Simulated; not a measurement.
```yaml
crystal:
  periodic: [false, false, false]
  atoms:
    - {symbol: C, position_ang: [-1.800197, -0.009321, -0.229649]}
    - {symbol: C, position_ang: [0.064594, 0.107455, 0.066496]}
    - {symbol: C, position_ang: [1.016058, -1.391324, -0.587079]}
    - {symbol: C, position_ang: [0.715648, 1.050495, 1.549509]}
    - {symbol: C, position_ang: [0.895775, 1.786237, 0.125011]}
    - {symbol: H, position_ang: [-2.446050, 1.089919, 0.255921]}
    - {symbol: H, position_ang: [-2.079833, -0.113141, -1.565783]}
    - {symbol: H, position_ang: [-2.325837, -1.116953, 0.379517]}
    - {symbol: H, position_ang: [0.585267, -2.545327, 0.010361]}
    - {symbol: H, position_ang: [2.354319, -1.265512, -0.353706]}
    - {symbol: H, position_ang: [0.830123, -1.541500, -1.935075]}
    - {symbol: H, position_ang: [0.888602, 1.057072, 2.885968]}
    - {symbol: H, position_ang: [1.327156, 2.848649, -0.582989]}
basis:
  gaussian: {orbitals: x2c-TZVPPall}
hamiltonian: {xc: {name: HF}}
correlation: {method: mp2, frozen_orbitals: {C: 0}}
output: {forces: true}
```

```sh
$ dft run in.yaml --threads 4 --pin off --events-out ev --progress --plain --max-ram 10444MiB
```

Question: How does the program answer? (An estimate is asked.)

Answer: Computed: The program refused the input.
```
Functional definition: HF
  name "HF"
  cite "Fock, Z. Phys. 61, 126 (1930) doi:10.1007/BF01340294"
  parent pbe
  exchange = exact_x
  correlation = 0
Error: "frozen_orbitals" has no count for H
```
